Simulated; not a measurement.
# The aluminium atom (doublet): density functionals in def2-TZVPP, part 2 of 2

Gaussian basis; def2-TZVPP, all electrons in the functionals, frozen cores in the correlation of double hybrids and RPA.

## (11) r2SCAN0 (unrestricted)

File in.yaml:

```yaml
crystal:
  periodic: [false, false, false]
  atoms:
    - {symbol: Al, position_ang: [0.000000, 0.000000, 0.000000]}
basis:
  gaussian: {orbitals: def2-TZVPP}
magnetization: {spin_polarized: true, initial_magnetization: 1}
hamiltonian: {xc: {name: r2SCAN0}}
```

Started as:

```console
dft run in.yaml --threads 1 --pin off --events-out ev --progress --plain --max-ram 2393MiB
```

Output, shortened:

```text
Functional definition: r2SCAN0
  name "r2SCAN0"
  cite "Bursch, Neugebauer, Ehlert & Grimme, J. Chem. Phys. 156, 134105 (2022) doi:10.1063/5.0086040"
  cite "Furness, Kaplan, Ning, Perdew & Sun, J. Phys. Chem. Lett. 11, 8208 (2020) doi:10.1021/acs.jpclett.0c02405"
  cite "Furness, Kaplan, Ning, Perdew & Sun, J. Phys. Chem. Lett. 11, 9248 (2020) doi:10.1021/acs.jpclett.0c03077"
  parent r2scan
[...]
300 factors; their error is unknown
[...]
mean field -6594.08423553 eV, -242.3281260247 hartree, gradient 2.2e-5 eV, S^2 0.762576; 0 other end points of the search recorded, 0 dependent functions left out
reference -6594.08424440 eV, -242.3281263509 hartree; 7, 6 occupied and 35, 36 virtual orbitals, 300 factors
Total energy: -6594.08424440 eV, -242.3281263509 hartree
```

Run time: 1.8 s. Hardware: 1 thread of Arm Neoverse N1, shared host.

From the report: ⟨S²⟩ of the determinant 0.763 (pure doublet: 0.75).

## (12) BHLYP (unrestricted)

Edit in.yaml of step 11 so:

```diff
@@ -7,2 +7,2 @@
 magnetization: {spin_polarized: true, initial_magnetization: 1}
-hamiltonian: {xc: {name: r2SCAN0}}
+hamiltonian: {xc: {name: BHLYP}}
```

Same command.

Output:

```text
Functional definition: BHLYP
  name "BHLYP"
  cite "Becke, J. Chem. Phys. 98, 1372 (1993) doi:10.1063/1.464304"
  cite "Becke, Phys. Rev. A 38, 3098 (1988) doi:10.1103/PhysRevA.38.3098"
  cite "Lee, Yang & Parr, Phys. Rev. B 37, 785 (1988) doi:10.1103/PhysRevB.37.785"
  parameter a = 0.5
  exchange = (1 - a)*b88_x + a*exact_x
  correlation = lyp_c
305 factors; their error is unknown
mean field evaluation 1: about -6595.1157 eV, gradient 1.9e0 eV
mean field evaluation 2: about -6595.1710 eV, gradient 5.9e-1 eV
mean field evaluation 4: about -6595.1778 eV, gradient 2.8e-2 eV
mean field evaluation 8: about -6595.2011 eV, gradient 8.0e-4 eV
mean field -6595.20106157 eV, -242.3691686250 hartree, gradient 6.0e-6 eV, S^2 0.757122; 0 other end points of the search recorded, 0 dependent functions left out
reference -6595.20115940 eV, -242.3691722201 hartree; 7, 6 occupied and 35, 36 virtual orbitals, 305 factors
Total energy: -6595.20115940 eV, -242.3691722201 hartree
```

Run time: 0.57 s. Hardware: 1 thread of Arm Neoverse N1, shared host.

From the report: ⟨S²⟩ of the determinant 0.757 (pure doublet: 0.75).

## (13) CAM-B3LYP (unrestricted)

Edit in.yaml of step 12 so:

```diff
@@ -7,2 +7,2 @@
 magnetization: {spin_polarized: true, initial_magnetization: 1}
-hamiltonian: {xc: {name: BHLYP}}
+hamiltonian: {xc: {name: CAM-B3LYP}}
```

The command is unchanged.

Output, shortened:

```text
Functional definition: CAM-B3LYP
  name "CAM-B3LYP"
  cite "Yanai, Tew & Handy, Chem. Phys. Lett. 393, 51 (2004) doi:10.1016/j.cplett.2004.06.011"
  cite "Iikura, Tsuneda, Yanai & Hirao, J. Chem. Phys. 115, 3540 (2001) doi:10.1063/1.1383587"
  cite "Becke, Phys. Rev. A 38, 3098 (1988) doi:10.1103/PhysRevA.38.3098"
  cite "Lee, Yang & Parr, Phys. Rev. B 37, 785 (1988) doi:10.1103/PhysRevB.37.785"
  cite "Vosko, Wilk & Nusair, Can. J. Phys. 58, 1200 (1980) doi:10.1139/p80-159"
[...]
  # Exact exchange under (alpha + beta erf(omega r))/r, Becke's under what is left of 1/r.
[...]
288 factors; their error is unknown
72 factors; integrals over basis functions are off by at most 2.2e-4 eV
[...]
mean field -6595.16941688 eV, -242.3680057040 hartree, gradient 6.1e-5 eV, S^2 0.756057; 0 other end points of the search recorded, 0 dependent functions left out
reference -6595.16948680 eV, -242.3680082736 hartree; 7, 6 occupied and 35, 36 virtual orbitals, 288 factors
Total energy: -6595.16948680 eV, -242.3680082736 hartree
```

Wall time 0.78 s (1 thread of Arm Neoverse N1, shared host).

From the report: ⟨S²⟩ of the determinant 0.756 (pure doublet: 0.75).

## (14) wB97X-V (unrestricted)

Edit in.yaml of step 13 so:

```diff
@@ -7,2 +7,2 @@
 magnetization: {spin_polarized: true, initial_magnetization: 1}
-hamiltonian: {xc: {name: CAM-B3LYP}}
+hamiltonian: {xc: {name: wB97X-V}}
```

Launched as before.

Output, shortened:

```text
Functional definition: wB97X-V
  name "wB97X-V"
  cite "Mardirossian & Head-Gordon, Phys. Chem. Chem. Phys. 16, 9904 (2014) doi:10.1039/C3CP54374A"
  cite "Becke, J. Chem. Phys. 107, 8554 (1997) doi:10.1063/1.475007"
  cite "Vydrov & Van Voorhis, J. Chem. Phys. 133, 244103 (2010) doi:10.1063/1.3521275"
[...]
      + integral(e_c_pw_opposite_spin*poly(b97_u_opposite, cos0, cos1)) + vv10(b, c)
288 factors; their error is unknown
63 factors; integrals over basis functions are off by at most 1.1e-4 eV
[...]
mean field -6593.78185825 eV, -242.3170138647 hartree, gradient 3.4e-5 eV, S^2 0.755544; 0 other end points of the search recorded, 0 dependent functions left out
reference -6593.78185878 eV, -242.3170138843 hartree; 7, 6 occupied and 35, 36 virtual orbitals, 288 factors
Total energy: -6593.78185878 eV, -242.3170138843 hartree
```

Wall time 2.1 s (1 thread of Arm Neoverse N1, shared host).

From the report: ⟨S²⟩ of the determinant 0.756 (pure doublet: 0.75).

## (15) wB97M-V (unrestricted)

Edit in.yaml of step 14 so:

```diff
@@ -7,2 +7,3 @@
 magnetization: {spin_polarized: true, initial_magnetization: 1}
-hamiltonian: {xc: {name: wB97X-V}}
+hamiltonian: {xc: {name: wB97M-V}}
+output: {orbitals: {seedname: orbitals}}
```

The command is unchanged.

Output, shortened:

```text
Functional definition: wB97M-V
  name "wB97M-V"
  cite "Mardirossian & Head-Gordon, J. Chem. Phys. 144, 214110 (2016) doi:10.1063/1.4952647"
  cite "Becke, J. Chem. Phys. 107, 8554 (1997) doi:10.1063/1.475007"
  cite "Vydrov & Van Voorhis, J. Chem. Phys. 133, 244103 (2010) doi:10.1063/1.3521275"
  # Of w^i u^j: cxij and so on, Table III.
[...]
  gx(w, u) = 1 - cx + cx01*u + cx10*w
  gss(w, u) = css00 + css04*u^4 + css10*w + css20*w^2 + css43*w^4*u^3
  gos(w, u) = cos00 + cos10*w + (cos20 + cos21*u)*w^2 + (cos60 + cos61*u)*w^6
[...]
      + integral(e_c_pw_mod_opposite_spin*gos(b97_w_opposite, b97_u_opposite)) + vv10(b, c)
272 factors; their error is unknown
63 factors; integrals over basis functions are off by at most 1.1e-4 eV
[...]
mean field -6594.60895481 eV, -242.3474091026 hartree, gradient 1.4e-5 eV, S^2 0.750956; 0 other end points of the search recorded, 0 dependent functions left out
reference -6594.60897943 eV, -242.3474100075 hartree; 7, 6 occupied and 35, 36 virtual orbitals, 272 factors
Total energy: -6594.60897943 eV, -242.3474100075 hartree
```

Wall time 2.3 s (1 thread of Arm Neoverse N1, shared host).

From the report: ⟨S²⟩ of the determinant 0.751 (pure doublet: 0.75).

## (16) HSE06 (unrestricted)

Edit in.yaml of step 15 so:

```diff
@@ -7,3 +7,2 @@
 magnetization: {spin_polarized: true, initial_magnetization: 1}
-hamiltonian: {xc: {name: wB97M-V}}
-output: {orbitals: {seedname: orbitals}}
+hamiltonian: {xc: {name: HSE06}}
```

Launched as before.

Output, shortened:

```text
Functional definition: HSE06
  name "HSE06"
  cite "Heyd, Scuseria & Ernzerhof, J. Chem. Phys. 118, 8207 (2003) doi:10.1063/1.1564060"
  cite "Krukau, Vydrov, Izmaylov & Scuseria, J. Chem. Phys. 125, 224106 (2006) doi:10.1063/1.2404663"
  cite "Heyd & Scuseria, J. Chem. Phys. 120, 7274 (2004) doi:10.1063/1.1668634"
  cite "Ernzerhof & Perdew, J. Chem. Phys. 109, 3313 (1998) doi:10.1063/1.476928"
  cite "Perdew, Burke & Ernzerhof, Phys. Rev. Lett. 77, 3865 (1996) doi:10.1103/PhysRevLett.77.3865"
  parent pbe
[...]
  # The whole range is PBE's own exchange, as in plane waves. The composition of these papers is wPBEh.
[...]
300 factors; their error is unknown
27 factors; integrals over basis functions are off by at most 6.6e-6 eV
[...]
mean field -6591.76836508 eV, -242.2430193555 hartree, gradient 3.4e-5 eV, S^2 0.757107; 1 other end points of the search recorded, 0 dependent functions left out
reference -6591.76838989 eV, -242.2430202675 hartree; 7, 6 occupied and 35, 36 virtual orbitals, 300 factors
Total energy: -6591.76838989 eV, -242.2430202675 hartree
```

Wall time 1.3 s (1 thread of Arm Neoverse N1, shared host).

From the report: ⟨S²⟩ of the determinant 0.757 (pure doublet: 0.75).

## (17) B2PLYP (unrestricted)

Edit in.yaml of step 16 so:

```diff
@@ -7,2 +7,3 @@
 magnetization: {spin_polarized: true, initial_magnetization: 1}
-hamiltonian: {xc: {name: HSE06}}
+hamiltonian: {xc: {name: B2PLYP}}
+correlation: {electrons: outside_noble_gas}
```

The command is unchanged.

Output, shortened:

```text
Functional definition: B2PLYP
  name "B2PLYP"
  cite "Grimme, J. Chem. Phys. 124, 034108 (2006) doi:10.1063/1.2148954"
  cite "Becke, Phys. Rev. A 38, 3098 (1988) doi:10.1103/PhysRevA.38.3098"
  cite "Lee, Yang & Parr, Phys. Rev. B 37, 785 (1988) doi:10.1103/PhysRevB.37.785"
[...]
256 factors; integrals over basis functions are off by at most 1.0e-4 eV
[...]
mean field -6591.56099868 eV, -242.2353987810 hartree, gradient 2.4e-6 eV, S^2 0.759044; 0 other end points of the search recorded, 0 dependent functions left out
5 core orbitals not correlated: weight in the atoms' cores, before any rotation towards them, 1.000 or more for the frozen orbitals, at most 0.000 for the correlated occupied ones
reference -6591.56109034 eV, -242.2354021495 hartree; 2, 1 occupied and 35, 36 virtual orbitals, 256 factors
second order -1.29280154 eV of doubles, -0.00000000 eV of singles
Total energy: -6591.91014676 eV, -242.2482297362 hartree
```

Wall time 0.75 s (1 thread of Arm Neoverse N1, shared host).

From the report: ⟨S²⟩ of the determinant 0.759 (pure doublet: 0.75).

## (18) PBE-QIDH (unrestricted)

Edit in.yaml of step 17 so:

```diff
@@ -7,3 +7,3 @@
 magnetization: {spin_polarized: true, initial_magnetization: 1}
-hamiltonian: {xc: {name: B2PLYP}}
+hamiltonian: {xc: {name: PBE-QIDH}}
 correlation: {electrons: outside_noble_gas}
```

The command is unchanged.

Output, shortened:

```text
Functional definition: PBE-QIDH
  name "PBE-QIDH"
  cite "Brémond, Sancho-García, Pérez-Jiménez & Adamo, J. Chem. Phys. 141, 031101 (2014) doi:10.1063/1.4890314"
  cite "Perdew, Burke & Ernzerhof, Phys. Rev. Lett. 77, 3865 (1996) doi:10.1103/PhysRevLett.77.3865"
[...]
256 factors; integrals over basis functions are off by at most 1.0e-4 eV
[...]
mean field -6589.00005054 eV, -242.1412856726 hartree, gradient 5.1e-6 eV, S^2 0.762697; 0 other end points of the search recorded, 0 dependent functions left out
5 core orbitals not correlated: weight in the atoms' cores, before any rotation towards them, 1.000 or more for the frozen orbitals, at most 0.000 for the correlated occupied ones
reference -6589.00005812 eV, -242.1412859511 hartree; 2, 1 occupied and 35, 36 virtual orbitals, 256 factors
second order -1.16094607 eV of doubles, -0.00000000 eV of singles
Total energy: -6589.38704014 eV, -242.1555072781 hartree
```

It took 0.81 s on 1 thread of Arm Neoverse N1, shared host.

From the report: ⟨S²⟩ of the determinant 0.763 (pure doublet: 0.75).

## (19) RPA-PBE

File in.yaml:

```yaml
crystal:
  periodic: [false, false, false]
  atoms:
    - {symbol: Al, position_ang: [0.000000, 0.000000, 0.000000]}
basis:
  gaussian: {orbitals: def2-TZVPP}
magnetization: {spin_polarized: true, initial_magnetization: 1}
hamiltonian: {xc: {name: PBE}}
correlation: {method: rpa, electrons: outside_noble_gas}
```

Same command.

Output, shortened:

```text
Functional definition: PBE
  name "PBE"
  cite "Perdew, Burke & Ernzerhof, Phys. Rev. Lett. 77, 3865 (1996) doi:10.1103/PhysRevLett.77.3865"
  parent pbe
[...]
256 factors; integrals over basis functions are off by at most 1.0e-4 eV
[...]
mean field -6591.34970339 eV, -242.2276338223 hartree, gradient 8.0e-7 eV, S^2 0.755310; 4 other end points of the search recorded, 0 dependent functions left out
5 core orbitals not correlated: weight in the atoms' cores, before any rotation towards them, 1.000 or more for the frozen orbitals, at most 0.000 for the correlated occupied ones
reference -6581.50916959 eV, -241.8660008754 hartree; 2, 1 occupied and 35, 36 virtual orbitals, 256 factors
Total energy: -6584.30236902 eV, -241.9686490611 hartree
```

Wall time 1.8 s (1 thread of Arm Neoverse N1, shared host).

From the report: ⟨S²⟩ of the determinant 0.755 (pure doublet: 0.75).

## (20) Side by side

```tsv
functional	energy (eV)	⟨S²⟩	time
SPW92	-6566.2901	0.752	0.6 s
PBE	-6591.3497	0.755	1.6 s
BLYP	-6595.3515	0.754	1.2 s
revPBE	-6593.7041	0.756	1.6 s
r2SCAN	-6594.1519	0.762	6 s
B97M-V	-6593.2499	0.753	3.3 s
PBE0	-6591.9307	0.757	0.6 s
B3LYP	-6595.7028	0.755	1.1 s
r2SCANh	-6594.1235	0.762	2.7 s
r2SCAN0	-6594.0842	0.763	1.8 s
BHLYP	-6595.2012	0.757	0.57 s
CAM-B3LYP	-6595.1695	0.756	0.78 s
wB97X-V	-6593.7819	0.756	2.1 s
wB97M-V	-6594.6090	0.751	2.3 s
HSE06	-6591.7684	0.757	1.3 s
B2PLYP	-6591.9101	0.759	0.75 s
PBE-QIDH	-6589.3870	0.763	0.81 s
RPA-PBE	-6584.3024	0.755	1.8 s
```

Orbital levels of the runs that wrote orbitals: PBE HOMO -3.04, LUMO -2.71 eV; PBE0 HOMO -3.88, LUMO -1.96 eV; wB97M-V HOMO -5.14, LUMO -0.15 eV.

## (21) Summary of results

This closing draws on all 2 parts.

| quantity | value |
| --- | --- |
| spread of total energies | 29.4 eV |
| quickest, slowest | BHLYP 0.57 s, r2SCAN 6 s |

What this shows: Total energies of different functionals can't be ranked; only differences within one functional count. These atomic energies are the zero for atomisation energies at the same level.
